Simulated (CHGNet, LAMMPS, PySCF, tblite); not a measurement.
How well does each level of theory give the cohesive energy of rock-salt LiCl?

Reference value: 3.59 eV/atom (measured, static lattice: zero-point vibration energy added; as tabulated in Mejia-Rodriguez and Trickey (2018), arXiv:1807.09216).

### Question
What do EIM, GFN1-xTB, GFN2-xTB, CHGNet 0.3.0, CHGNet-r²SCAN, Hartree–Fock, MP2 give, and how far is each from the reference?

### Answer

```tsv
level (code)	value (eV/atom)	cell (Å³/atom)	error (eV/atom)
EIM (LAMMPS)	3.58	16.91	-0.01
GFN1-xTB (tblite)	4.43	14.73	+0.84
GFN2-xTB (tblite)	3.94	16.36	+0.35
CHGNet 0.3.0 (CHGNet)	3.25	17.03	-0.34
CHGNet-r²SCAN (CHGNet)	3.61	16.46	+0.02
Hartree–Fock (PySCF)	2.76 ± 0.05	18.07	-0.83
MP2 (PySCF)	3.75 ± 0.1	15.74	+0.16
```

Leaving aside EIM, GFN1-xTB, GFN2-xTB, CHGNet 0.3.0, CHGNet-r²SCAN, which can be fitted to such values or carry a doubt: The best agreement in this table is that of MP2 (+0.16 eV/atom). Hartree–Fock (-0.83 eV/atom) lies farthest from it. Hartree–Fock's miss is far larger than its bar, while MP2's is of the same order as its bar, so its size is uncertain.

A ± on a computed value is a rough bar: the spread of its extrapolation, a floor set from checks against published values, or a statistical error. GFN1-xTB, GFN2-xTB: the free atoms are run in the same model without spin. GFN1-xTB, GFN2-xTB: the method was fitted mainly to molecules. GFN1-xTB, GFN2-xTB: the run uses a supercell at the zone centre in place of a k mesh. CHGNet 0.3.0, CHGNet-r²SCAN: free atoms can lie outside what these potentials were trained on. CHGNet 0.3.0: the energies of CHGNet 0.3.0 hold corrections fitted to measured formation enthalpies. Each level is taken at its own relaxed cell.

Empirical potentials (EIM) are fitted to chosen data, which need not cover the solid at hand: agreement can be built in, and what lay outside the fit can be far off. Machine-learned potentials (CHGNet 0.3.0, CHGNet-r²SCAN) are trained on DFT data, which may include these solids.

Differences are worked out from the printed values.
